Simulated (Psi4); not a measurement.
**HOF (hypofluorous acid): a chain of runs**

Wanted: a geometry optimisation (singlet HOF, wB97X-D/3-21G), then a single-point energy (doublet HOF+, U-wB97X-D/3-21G), then a geometry optimisation (doublet HOF+, U-wB97X-D/3-21G), then a single-point energy (singlet HOF, wB97X-D/3-21G) of FHO. 

The results are computed with Psi4 1.11.

**Measured values to compare with.**

NIST CCCBDB; in doubt, as an older value, an estimate or one at odds with other calculations quotes, for the gas: dipole moment 2.23 D.

How close the calculation comes is told below.

### 1 The structure to begin with

HOF has 3 atoms, charge 0, and is taken as a singlet. As SMILES, `OF`. The coordinates come from a PBE0-D4/def2-TZVP relaxation. The run starts from this shape.

Bond lengths: O1–F2 1.406 Å, O1–H3 0.969 Å. Angles: F2–O1–H3 99.1°.

### 2 A structure relaxation at wB97X-D/3-21G (density fitting) (run 1)

job.dat

```
memory 1.6 GB

molecule {
  0 1
  O
  F 1 1.406397
  H 1 0.969153 2 99.05738
  symmetry c1
}

set globals {
  basis 3-21G
  reference rks
}

opt('wb97x-d')
```

Run with:

```sh
psi4 job.dat job.out -n 1
```

job.out, cut to the lines that bear on the results:

```text
[...]
  Running in c1 symmetry.
[...]
  Nuclear repulsion =   34.062705558208670
[...]
  Multiplicity = 1
[...]
  Nalpha       = 9
  Nbeta        = 9
[...]
    Number of basis functions: 20
[...]
   @DF-RKS iter   1:  -174.50199851966516   -4.60365e-01   1.20011e-02 DIIS/ADIIS
[...]
   @DF-RKS iter   8:  -174.53487178728815   -1.53477e-12   6.21869e-09 DIIS
[...]
    Orbital Energies [Eh]
    ---------------------
    Doubly Occupied:
       1A    -24.704052     2A    -19.255207     3A     -1.303916
       4A     -1.056675     5A     -0.613949     6A     -0.538649
       7A     -0.512696     8A     -0.437485     9A     -0.378166
[...]
  @DF-RKS Final Energy:  -174.53487178728815
   => Energetics <=
    Nuclear Repulsion Energy =             32.5796350526202048
    One-Electron Energy =                -307.3375327868799332
    Two-Electron Energy =                 113.8155623382254760
    DFT Exchange-Correlation Energy =     -13.5924873870200287
    Empirical Dispersion Energy =          -0.0000490042338772
    VV10 Nonlocal Energy =                  0.0000000000000000
    Total Energy =                       -174.5348717872881537
[...]
 Multipole Moments:
 ------------------------------------------------------------------------------------
     Multipole            Electronic (a.u.)      Nuclear  (a.u.)        Total (a.u.)
 ------------------------------------------------------------------------------------
 L = 1.  Multiply by 2.5417464519 to convert [e a0] to [Debye]
 Dipole X            :          0.1200642           -0.9275422           -0.8074780
 Dipole Y            :         -1.1655540            1.5104064            0.3448524
 Dipole Z            :         -0.0000000            0.0000000           -0.0000000
 Magnitude           :                                                    0.8780341
[...]
  -Total Gradient:
     Atom            X                  Y                   Z
    ------   -----------------  -----------------  -----------------
       1       -0.000055153496     0.000155208568    -0.000000000000
       2        0.000017453697    -0.000152422322     0.000000000000
       3        0.000045633153    -0.000008810437    -0.000000000000
[...]
    Final optimized geometry and variables:
    Molecular point group: c1
    Full point group: Cs
    Geometry (in Angstrom), charge = 0, multiplicity = 1:
    O
    F             1    1.476388
    H             1    0.997419      2   97.279954
    Psi4 run time: 0:00:03.59
[...]
```

Standard output:

```text
Optimizer: Optimization complete!
```

It took 4.5 s on 1 thread of Intel Xeon 6975P-C (Granite Rapids), shared host; peak memory 0.26 GiB.

The path in brief:

| step | energy from the first frame kept (eV) | largest force (eV/Å) |
| --- | --- | --- |
| 0 | 0.0000 | 3.0453 |
| 1 | -0.1103 | 0.4352 |
| 2 | -0.1156 | 0.1400 |
| 3 | -0.1163 | 0.0085 |

After the run. Bond lengths: O1–H3 0.997 Å. A long bond or contact: O1–F2 1.476 Å.

### 3 The doublet cation: the energy at U-wB97X-D/3-21G (density fitting) (run 2)

fho.dat

```
memory 1600 MB

molecule {
  1 2
  O
  F 1 r2
  H 1 r3 2 a3

  r2 = 1.476387
  r3 = 0.997419
  a3 = 97.27996
  symmetry c1
}

set {
  reference uks
}

energy('wb97x-d/3-21G')
```

Run with:

```sh
psi4 fho.dat fho.out -n 1
```

fho.out, cut to the lines that bear on the results:

```text
[...]
  Running in c1 symmetry.
[...]
  Nuclear repulsion =   32.579647056257862
[...]
  Multiplicity = 2
[...]
  Nalpha       = 9
  Nbeta        = 8
[...]
    Number of basis functions: 20
[...]
   @DF-UKS iter   1:  -174.02948313015574   -1.04707e-01   1.48231e-02 DIIS/ADIIS
[...]
   @DF-UKS iter  12:  -174.07280027151180   -4.23495e-09   7.67158e-07 DIIS
[...]
   @S^2 Observed:                7.550183408E-01
[...]
    Orbital Energies [Eh]
    ---------------------
    Alpha Occupied:
       1A    -25.214149     2A    -19.817958     3A     -1.784776
       4A     -1.551123     5A     -1.077809     6A     -1.016867
       7A     -1.004864     8A     -0.897472     9A     -0.892616
    Alpha Virtual:
      10A     -0.446398    11A     -0.176163    12A      0.613477
      13A      0.970589    14A      1.115413    15A      1.161154
      16A      1.527501    17A      1.578011    18A      1.663248
      19A      2.154453    20A      3.043009
    Beta Occupied:
[...]
  @DF-UKS Final Energy:  -174.07280027151180
   => Energetics <=
    Nuclear Repulsion Energy =             32.5796470562578619
    One-Electron Energy =                -298.8796204426853933
    Two-Electron Energy =                 105.4698529634779902
    DFT Exchange-Correlation Energy =     -13.2426308444048590
    Empirical Dispersion Energy =          -0.0000490041573694
    VV10 Nonlocal Energy =                  0.0000000000000000
    Total Energy =                       -174.0728002715117952
  UHF NO Occupations:
  HONO-2 :    7  A 1.9996030
  HONO-1 :    8  A 1.9982473
[...]
 Multipole Moments:
 ------------------------------------------------------------------------------------
     Multipole            Electronic (a.u.)      Nuclear  (a.u.)        Total (a.u.)
 ------------------------------------------------------------------------------------
 L = 1.  Multiply by 2.5417464519 to convert [e a0] to [Debye]
 Dipole X            :         -0.0882534           -0.9275422           -1.0157956
 Dipole Y            :         -0.6496097            1.5104059            0.8607961
 Dipole Z            :          0.0000000            0.0000000            0.0000000
 Magnitude           :                                                    1.3314694
[...]
```

Wall time 1.9 s (1 thread of Intel Xeon 6975P-C (Granite Rapids), shared host); peak memory 0.23 GiB.

### 4 The doublet cation: a structure relaxation at U-wB97X-D/3-21G (density fitting) (run 3)

input.in

```
memory 1600 mb

molecule molecule1 {
  1 2
  O
  F 1 r2
  H 1 r3 2 a3

  r2 = 1.476387
  r3 = 0.997419
  a3 = 97.27996
  units angstrom
  symmetry c1
}

set {
  basis     3-21G
  reference uks
}

optimize("wb97x-d")
```

Run with:

```sh
psi4 -i input.in -o input.out -n 1
```

input.out, cut to the lines that bear on the results:

```text
[...]
  Running in c1 symmetry.
[...]
  Nuclear repulsion =   32.579647056257862
[...]
  Multiplicity = 2
[...]
  Nalpha       = 9
  Nbeta        = 8
[...]
    Number of basis functions: 20
[...]
   @DF-UKS iter   1:  -174.02948313015574   -1.04707e-01   1.48231e-02 DIIS/ADIIS
[...]
   @DF-UKS iter   9:  -174.07967445687910   -6.25278e-13   6.30847e-09 DIIS
[...]
   @S^2 Observed:                7.527323497E-01
[...]
  @DF-UKS Final Energy:  -174.07967445687910
   => Energetics <=
    Nuclear Repulsion Energy =             33.8103520405554789
    One-Electron Energy =                -301.2723008311382387
    Two-Electron Energy =                 106.6366000328443846
    DFT Exchange-Correlation Energy =     -13.2542706724254238
    Empirical Dispersion Energy =          -0.0000550267152945
    VV10 Nonlocal Energy =                  0.0000000000000000
    Total Energy =                       -174.0796744568791041
  UHF NO Occupations:
  HONO-2 :    7  A 1.9995740
  HONO-1 :    8  A 1.9994532
[...]
 Multipole Moments:
 ------------------------------------------------------------------------------------
     Multipole            Electronic (a.u.)      Nuclear  (a.u.)        Total (a.u.)
 ------------------------------------------------------------------------------------
 L = 1.  Multiply by 2.5417464519 to convert [e a0] to [Debye]
 Dipole X            :         -0.1105017           -0.9570823           -1.0675839
 Dipole Y            :         -0.6453023            1.5457127            0.9004104
 Dipole Z            :         -0.0000000            0.0000000           -0.0000000
 Magnitude           :                                                    1.3965938
[...]
  -Total Gradient:
     Atom            X                  Y                   Z
    ------   -----------------  -----------------  -----------------
       1       -0.000111689377     0.000263680697    -0.000000000000
       2        0.000101879267     0.000139869950    -0.000000000000
       3        0.000002700201     0.000157950923     0.000000000000
[...]
    Final optimized geometry and variables:
    Molecular point group: c1
    Full point group: Cs
    Geometry (in Angstrom), charge = 1, multiplicity = 2:
    O
    F             1          r2
    H             1          r3      2          a3
    a3        =  103.5485454632
    r2        =    1.3948890774
    r3        =    1.0501107983
    Psi4 run time: 0:00:06.32
[...]
```

Standard output:

```text
Optimizer: Optimization complete!
```

It took 7.2 s on 1 thread of Intel Xeon 6975P-C (Granite Rapids), shared host; peak memory 0.26 GiB.

Step by step:

| step | energy from the first frame kept (eV) | largest force (eV/Å) |
| --- | --- | --- |
| 0 | 0.0000 | 3.6518 |
| 1 | -0.1832 | 0.5215 |
| 2 | -0.1868 | 0.1188 |
| 3 | -0.1871 | 0.0304 |
| 4 | -0.1871 | 0.0147 |

After the run. Bond lengths: O1–F2 1.395 Å, O1–H3 1.050 Å. Angles: F2–O1–H3 103.5°.

### 5 A single-point energy at wB97X-D/3-21G (density fitting) (run 4)

fho.py

```python
import psi4

psi4.set_memory(1600000000)
psi4.set_num_threads(1)
psi4.set_output_file('fho.out', False)

mol = psi4.geometry("""
0 1
O      0.80858357    -0.38155838     0.40772542
F     -0.41437348     1.91433981    -0.01831334
H     -0.40703189    -1.71583731    -0.41683768
units bohr
""")

psi4.set_options({
    'reference': 'rks',
})

e_tot, wfn = psi4.energy("wb97x-d/3-21G", return_wfn=True)
print(f'wb97x-d/3-21G energy: {e_tot:.10f} Eh')
```

Run with:

```sh
python fho.py
```

fho.out, cut to the lines that bear on the results:

```text
[...]
  Running in cs symmetry.
[...]
  Nuclear repulsion =   33.810344168881585
[...]
  Multiplicity = 1
[...]
  Nalpha       = 9
  Nbeta        = 9
[...]
    Number of basis functions: 20
[...]
   @DF-RKS iter   1:  -174.49725503485217   -4.93319e-01   1.43083e-02 ADIIS/DIIS
[...]
   @DF-RKS iter   8:  -174.52736389670372   -4.40173e-09   4.27031e-07 DIIS
[...]
    Orbital Energies [Eh]
    ---------------------
    Doubly Occupied:
       1Ap   -24.706750     2Ap   -19.251436     3Ap    -1.338541
       4Ap    -1.031560     5Ap    -0.629503     6Ap    -0.545344
       1App   -0.529689     7Ap    -0.425782     2App   -0.364524
[...]
  @DF-RKS Final Energy:  -174.52736389670372
   => Energetics <=
    Nuclear Repulsion Energy =             33.8103441688815849
    One-Electron Energy =                -309.7336092363116222
    Two-Electron Energy =                 114.9985629601858506
    DFT Exchange-Correlation Energy =     -13.6026067627386222
    Empirical Dispersion Energy =          -0.0000550267208952
    VV10 Nonlocal Energy =                  0.0000000000000000
    Total Energy =                       -174.5273638967037471
[...]
 Multipole Moments:
 ------------------------------------------------------------------------------------
     Multipole            Electronic (a.u.)      Nuclear  (a.u.)        Total (a.u.)
 ------------------------------------------------------------------------------------
 L = 1.  Multiply by 2.5417464519 to convert [e a0] to [Debye]
 Dipole X            :         -0.4414041           -0.0894006           -0.5308047
 Dipole Y            :          1.1065412           -1.8158309           -0.7092897
 Dipole Z            :          0.0000000            0.0000000            0.0000000
 Magnitude           :                                                    0.8859151
[...]
```

Standard output:

```text
wb97x-d/3-21G energy: -174.5273638967 Eh
```

Wall time 1.5 s (1 thread of Intel Xeon 6975P-C (Granite Rapids), shared host); peak memory 0.23 GiB.

### 6 What came out

| quantity | value |
| --- | --- |
| run 1, wB97X-D/3-21G: total energy at the end | -174.53487 Eh |
| run 1, wB97X-D/3-21G: dipole moment | 2.23 D |
| run 1, wB97X-D/3-21G: HOMO energy | -10.29 eV |
| run 1, wB97X-D/3-21G: LUMO energy | 1.07 eV |
| run 1, wB97X-D/3-21G: HOMO–LUMO gap | 11.36 eV |
| run 1, wB97X-D/3-21G: dispersion energy | -0.13 kJ/mol |
| doublet cation, run 2: total energy | -174.07280 Eh |
| doublet cation, run 2: HOMO energy (highest over α and β) | -23.93 eV |
| doublet cation, run 2: LUMO energy (lowest over α and β) | -14.78 eV |
| doublet cation, run 2: dispersion energy | -0.13 kJ/mol |
| doublet cation, run 2: ⟨S²⟩ | 0.755 |
| doublet cation, run 3: total energy at the end | -174.07967 Eh |
| doublet cation, run 3: HOMO energy (highest over α and β) | -23.66 eV |
| doublet cation, run 3: LUMO energy (lowest over α and β) | -14.40 eV |
| doublet cation, run 3: dispersion energy | -0.14 kJ/mol |
| doublet cation, run 3: ⟨S²⟩ | 0.753 |
| run 4, wB97X-D/3-21G: total energy | -174.52736 Eh |
| run 4, wB97X-D/3-21G: dipole moment | 2.25 D |
| run 4, wB97X-D/3-21G: HOMO energy | -9.92 eV |
| run 4, wB97X-D/3-21G: LUMO energy | 2.34 eV |
| run 4, wB97X-D/3-21G: HOMO–LUMO gap | 12.25 eV |
| run 4, wB97X-D/3-21G: dispersion energy | -0.14 kJ/mol |
| adiabatic ionisation energy (to the doublet cation, no zero-point term) | 12.387 eV |

What this shows: The adiabatic ionisation energy (to the doublet cation, no zero-point term) is 12.39 eV (1195 kJ/mol). The optimisation (run 1, wB97X-D/3-21G) took 4 steps and changed the energy by -0.116 eV. At wB97X-D/3-21G: The measured dipole moment is 2.23 D (NIST CCCBDB; in doubt, as an older value, an estimate or one at odds with other calculations); the computed value is within 0.01 D. The optimisation (doublet cation, run 3) took 5 steps and changed the energy by -0.187 eV.
